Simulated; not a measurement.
**H₆NPSi: inputs that go wrong**

Aim: try 3 inputs for H₆NPSi as typed, read how each ends, and find what has to change.

Method: the settings change from run to run; program: unnamed code, Gaussian basis.

1 further run of the same task is left out (it didn't finish).

### Step 1. The relaxed structure

The structure was relaxed beforehand with PBE0-D4 in a triple-zeta def2 set.

SMILES `[SiH3]NP`, 9 atoms, charge 0, spin multiplicity 1.

Atoms are counted from 1 here; the program's logs count them from 0.

Bond lengths: Si1–N2 1.726 Å, Si1–H4 1.488 Å, Si1–H5 1.486 Å, Si1–H6 1.488 Å, N2–P3 1.705 Å, N2–H7 1.006 Å, P3–H8 1.426 Å, P3–H9 1.426 Å. Angles: N2–Si1–H4 110.7°, N2–Si1–H5 108.0°, N2–Si1–H6 110.7°, H4–Si1–H5 109.9°, H4–Si1–H6 107.6°, H5–Si1–H6 109.9°, Si1–N2–P3 126.5°, Si1–N2–H7 119.7°, P3–N2–H7 113.8°, N2–P3–H8 100.3°, N2–P3–H9 100.3°, H8–P3–H9 92.2°.

### Step 2. Attempt 1

in.yaml

```yaml
crystal:
  periodic: [false, false, false]
  atoms:
    - {symbol: Si, position_ang: [-0.450443, 0.661717, -0.852093]}
    - {symbol: N, position_ang: [0.867133, -0.083656, -0.022800]}
    - {symbol: P, position_ang: [-1.108162, -0.313213, -1.047663]}
    - {symbol: H, position_ang: [-1.408162, -0.363213, -1.347663]}
    - {symbol: H, position_ang: [0.104194, 1.431033, -1.996662]}
    - {symbol: H, position_ang: [-1.196980, 1.573340, 0.056316]}
    - {symbol: H, position_ang: [1.806952, 0.056301, -0.353641]}
    - {symbol: H, position_ang: [-0.287848, -1.952614, 0.968869]}
    - {symbol: H, position_ang: [-0.111392, -0.294431, 2.170060]}
basis:
  gaussian: {orbitals: pcseg-2, fitting: {mean_field: def2-universal-jkfit}, point_charges: [{charge: 0.50, position_ang: [5.143, 0.109, 0.149]}]}
hamiltonian: {xc: {name: wB97}}
output: {forces: true}
```

The run is started by

```console
$ dft run in.yaml --threads 2 --pin off --events-out ev --progress --plain --max-ram 4352MiB
```

What it wrote, shortened:

```text
Functional definition: wB97
  name "wB97"
  cite "Chai & Head-Gordon, J. Chem. Phys. 128, 084106 (2008) doi:10.1063/1.2834918"
  cite "Becke, J. Chem. Phys. 107, 8554 (1997) doi:10.1063/1.475007"
[...]
  # The coefficients of nought are those of the uniform gas.
[...]
      + integral(e_c_pw_opposite_spin*poly(b97_u_opposite, 1, cos1, cos2, cos3, cos4))
441 factors; integrals over basis functions are off by at most 1.5e0 eV
441 factors; integrals over basis functions are off by at most 5.6e-4 eV
[...]
mean field -18617.61700447 eV, -684.1848054403 hartree, gradient 2.6e-5 eV, S^2 0.000000; 4 other end points of the search recorded, 0 dependent functions left out
[...]
reference -18617.61699106 eV, -684.1848049473 hartree; 21, 21 occupied and 161, 161 virtual orbitals, 441 factors
Total energy: -18617.61699106 eV, -684.1848049473 hartree
Atom 0 at    -0.450443     0.661717    -0.852093 Å, force    69.673580   110.238388    22.287125 eV/Å
Atom 1 at     0.867133    -0.083656    -0.022800 Å, force    -0.948247    -1.299125     1.386466 eV/Å
Atom 2 at    -1.108162    -0.313213    -1.047663 Å, force   249.733647   -53.772272   298.541400 eV/Å
Atom 3 at    -1.408162    -0.363213    -1.347663 Å, force  -320.656676   -58.227296  -321.471471 eV/Å
Atom 4 at     0.104194     1.431033    -1.996662 Å, force     0.851076     1.170520     0.170706 eV/Å
Atom 5 at    -1.196980     1.573340     0.056316 Å, force     1.175715     1.968934     0.692713 eV/Å
Atom 6 at     1.806952     0.056301    -0.353641 Å, force     0.490182    -0.154731    -1.817584 eV/Å
Atom 7 at    -0.287848    -1.952614     0.968869 Å, force    -0.143505     2.309111     1.779398 eV/Å
Atom 8 at    -0.111392    -0.294431     2.170060 Å, force    -0.251178    -2.237166    -1.586384 eV/Å
Dipole moment:     0.167691    -0.352543    -0.086999 e Å
```

It took 14 s on 2 threads of Arm Neoverse V1, shared host.

**Diagnosis.** It ended without an error, which proves nothing about the input. One atom was put on top of another. The shortest distance is 0.43 Å (P3–H4), against 1.01 Å in the relaxed molecule. Its energy is no property of the relaxed molecule. Fix: restore the atom's position, and remove the point charge.

### Step 3. Attempt 2

in.yaml

```yaml
crystal:
  periodic: [false, false, false]
  atoms:
    - {symbol: Si, position_ang: [-0.450443, 0.661717, -0.852093]}
    - {symbol: N, position_ang: [0.867133, -0.083656, -0.022800]}
    - {symbol: P, position_ang: [0.765045, -1.074877, 1.360512]}
    - {symbol: H, position_ang: [-1.408162, -0.363213, -1.347663]}
    - {symbol: H, position_ang: [0.104194, 1.431033, -1.996662]}
    - {symbol: H, position_ang: [-1.196980, 1.573340, 0.056316]}
    - {symbol: H, position_ang: [1.806952, 0.056301, -0.353641]}
    - {symbol: H, position_ang: [-0.287848, -1.952614, 0.968869]}
    - {symbol: H, position_ang: [-0.111392, -0.294431, 2.170060]}
basis:
  gaussian: {orbitals: aug-pcseg-2}
total_charge: 1
magnetization: {spin_polarized: true, initial_magnetization: 1}
hamiltonian: {xc: {name: HF}}
correlation: {method: mp2, frozen_orbitals: {Si: 9}}
```

Same command.

What it wrote:

```text
Functional definition: HF
  name "HF"
  cite "Fock, Z. Phys. 61, 126 (1930) doi:10.1007/BF01340294"
  parent pbe
  exchange = exact_x
  correlation = 0
Error: "frozen_orbitals" has no count for N
```

Run time: 0.05 s. Hardware: 2 threads of Arm Neoverse V1, shared host.

Diagnosis: The program refused the input. Frozen orbitals are typed for one element alone, and the program wants a count for each. It also asks for charge 1 and multiplicity 2, another species or state than the molecule above. Fix: leave frozen_orbitals out, or give every element a count that its core really has, and set charge and spin to those of the species named.

### Step 4. Attempt 3

in.yaml

```yaml
crystal:
  periodic: [false, false, false]
  atoms:
    - {symbol: Si, position_ang: [-0.450443, 0.661717, -0.852093]}
    - {symbol: N, position_ang: [0.867133, -0.083656, -0.022800]}
    - {symbol: P, position_ang: [0.765045, -1.074877, 1.360512]}
    - {symbol: H, position_ang: [-1.408162, -0.363213, -1.347663]}
    - {symbol: H, position_ang: [0.104194, 1.431033, -1.996662]}
    - {symbol: H, position_ang: [-1.196980, 1.573340, 0.056316]}
    - {symbol: H, position_ang: [1.806952, 0.056301, -0.353641]}
    - {symbol: H, position_ang: [-0.287848, -1.952614, 0.968869]}
    - {symbol: H, position_ang: [-0.111392, -0.294431, 2.170060]}
basis:
  gaussian: {orbitals: aug-cc-pVTZ, final_grid: {core_spheres: 5, valence_spheres: 4, degree: 11}}
hamiltonian: {xc: {name: HF}}
correlation: {active_space: {window: {electrons: 6, orbitals: 2}}}
accuracy: high
```

Same command.

What it wrote:

```text
Functional definition: HF
  name "HF"
  cite "Fock, Z. Phys. 61, 126 (1930) doi:10.1007/BF01340294"
  parent pbe
  exchange = exact_x
  correlation = 0
4422 factors; integrals over basis functions are off by at most 3.2e-9 eV
mean field evaluation 1: about -18709.7256 eV, gradient 3.5e1 eV
mean field evaluation 2: about -18709.8493 eV, gradient 3.5e1 eV
mean field evaluation 4: about -18712.8067 eV, gradient 3.7e0 eV
mean field evaluation 8: about -18712.8679 eV, gradient 1.1e-1 eV
mean field evaluation 16: about -18712.8680 eV, gradient 1.1e-8 eV
mean field -18712.86800554 eV, -687.6852151662 hartree, gradient 1.1e-8 eV, S^2 0.000000; 0 other end points of the search recorded, 0 dependent functions left out
reference -18712.86800554 eV, -687.6852151662 hartree; 21, 21 occupied and 263, 263 virtual orbitals, 4422 factors
Error: 6 electrons in 2 orbitals form no window around the highest filled level of the reference
```

Wall time 42 s (2 threads of Arm Neoverse V1, shared host); peak memory 2.3 GiB.

What is wrong: It ended in an error. The active space doesn't fit the electrons. Fix: choose a window whose electrons and orbitals fit the reference.

### Step 5. How the tries ended

| attempt | level | ended | cause | time |
| --- | --- | --- | --- | --- |
| 1 | wB97/pcseg-2 | converged | one atom was put on top of another | 14 s |
| 2 | MP2/aug-pcseg-2 | refused | frozen orbitals are typed for one element alone, and the program wants a count for each | 0.05 s |
| 3 | HF/aug-cc-pVTZ | stopped by an error | the active space doesn't fit the electrons | 42 s |

In words: 1 converged, 1 refused, 1 stopped by an error. A refusal costs next to no computing time. The dangerous case is the input that converges on a wrong geometry, charge, spin, basis or grid: often only a look at the input shows it.
